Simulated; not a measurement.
**BSiH (singlet): inputs that go wrong at angle B2–Si1–H3 = 158.7°**

2 inputs are run for BSiH (singlet) as typed; the log has to tell whether the result can be used and what must change.

Computed with an electronic-structure code, Gaussian basis. Level: the settings change from run to run.

11 further runs of the same task are left out: 9 that didn't finish, 2 set aside as unsound or not needed.

**1. What is computed**

The geometry derives from a PBE0/def2-TZVP stationary point (not a proven minimum). One angle is set to the value named; bond lengths are kept.

3 atoms, charge 0, spin multiplicity 1.

Atoms are counted from 1 here; the program's logs count them from 0.

Bond lengths: Si1–B2 2.039 Å, Si1–H3 1.516 Å. Angles: B2–Si1–H3 158.7°.

**2. Attempt 1**

in.yaml reads:

```yaml
crystal:
  periodic: [false, false, false]
  atoms:
    - {symbol: Si, position_ang: [0.207781, 0.300000, -1.782212]}
    - {symbol: B, position_ang: [0.157781, 0.000000, -1.832212]}
    - {symbol: H, position_ang: [0.061183, 0.000000, 1.660983]}
basis:
  gaussian: {orbitals: 6-31G}
correlation: {active_space: {ras: {orbitals: [4, 0, 14], electrons: 8, max_holes: 2, max_particles: 2}, fixed_orbitals: true}}
accuracy: high
```

On the command line:

```
dft run in.yaml --threads 1 --pin off --events-out ev --progress --plain --max-ram 2393MiB
```

Output:

```text
Functional definition: HF
  name "HF"
  cite "Fock, Z. Phys. 61, 126 (1930) doi:10.1007/BF01340294"
  parent pbe
  exchange = exact_x
  correlation = 0
475 factors; integrals over basis functions are off by at most 3.4e-9 eV
mean field evaluation 1: about -7662.6930 eV, gradient 4.0e1 eV
mean field evaluation 2: about -7663.1510 eV, gradient 3.9e1 eV
mean field evaluation 4: about -7666.1789 eV, gradient 1.4e1 eV
mean field evaluation 8: about -7669.8395 eV, gradient 2.0e0 eV
mean field evaluation 16: about -7668.9824 eV, gradient 5.9e-1 eV
mean field -7669.86701816 eV, -281.8624140949 hartree, gradient 2.8e-8 eV, S^2 0.000000; 2 other end points of the search recorded, 0 dependent functions left out
reference -7669.86701816 eV, -281.8624140949 hartree; 10, 10 occupied and 14, 14 virtual orbitals, 475 factors
state -7675.34875458 eV, -282.0638641925 hartree
Total energy: -7675.34875458 eV, -282.0638641925 hartree
```

Wall time 0.57 s (1 thread of Arm Neoverse V1, shared host).

Diagnosis: The run converged, which proves nothing about the input. One atom lies on top of another. The shortest distance is 0.31 Å, against 1.52 Å in the geometry of step 1. Its energy belongs to another geometry. To mend it, restore its position.

**3. Attempt 2**

in.yaml reads:

```yaml
crystal:
  periodic: [false, false, false]
  atoms:
    - {symbol: Si, position_ang: [-0.218963, 0.000000, 0.171229]}
    - {symbol: B, position_ang: [0.157781, 0.000000, -1.832212]}
    - {symbol: H, position_ang: [0.061183, 0.000000, 1.660983]}
basis:
  gaussian: {orbitals: 6-31G}
correlation: {method: fic_mrcisd_q, electrons: outside_noble_gas, active_space: {window: {electrons: 2, orbitals: 2}, states: [{multiplicity: 1, irrep: T2g, weights: [1]}]}}
```

Same command.

Output:

```text
Functional definition: HF
  name "HF"
  cite "Fock, Z. Phys. 61, 126 (1930) doi:10.1007/BF01340294"
  parent pbe
  exchange = exact_x
  correlation = 0
the irreps are read with x along [1.000, 0.000, 0.000], y along [0.000, -0.000, -1.000] and z along [0.000, 1.000, -0.000] of the geometry given
501 factors; integrals over basis functions are off by at most 1.3e-7 eV
mean field evaluation 1: about -8540.9165 eV, gradient 8.2e0 eV
mean field evaluation 2: about -8540.9179 eV, gradient 8.2e0 eV
mean field evaluation 4: about -8541.4542 eV, gradient 1.4e0 eV
mean field evaluation 8: about -8541.5105 eV, gradient 1.3e-1 eV
mean field evaluation 16: about -8541.5227 eV, gradient 2.3e-1 eV
mean field evaluation 32: about -8541.5060 eV, gradient 9.3e-1 eV
mean field evaluation 64: about -8541.5112 eV, gradient 2.0e-4 eV
mean field -8541.64053755 eV, -313.8995000231 hartree, gradient 2.3e-6 eV, S^2 0.000000; 7 other end points of the search recorded, 0 dependent functions left out; unrestricted orbitals would lower it
reference -8541.64053755 eV, -313.8995000231 hartree; 10, 10 occupied and 14, 14 virtual orbitals, 501 factors
Error: the irrep T2g is not accepted for these orbitals, which take A', A'', or 1 to 2
```

It took 0.3 s on 1 thread of Arm Neoverse V1, shared host.

Diagnosis: The run stopped with an error. The symmetry label isn't in the molecule's group. Cure: name an irrep that the log lists.

**4. How the runs ended**

| attempt | level | ended | cause | time |
| --- | --- | --- | --- | --- |
| 1 | CISD/6-31G | converged | one atom lies on top of another | 0.57 s |
| 2 | MRCISD+Q(2,2)/6-31G | stopped by an error | the symmetry label isn't in the molecule's group | 0.3 s |

1 converged, 1 stopped by an error. The input that converges on a wrong geometry or spin is the dangerous one: no error points at it, so geometry and ⟨S²⟩ have to be checked.
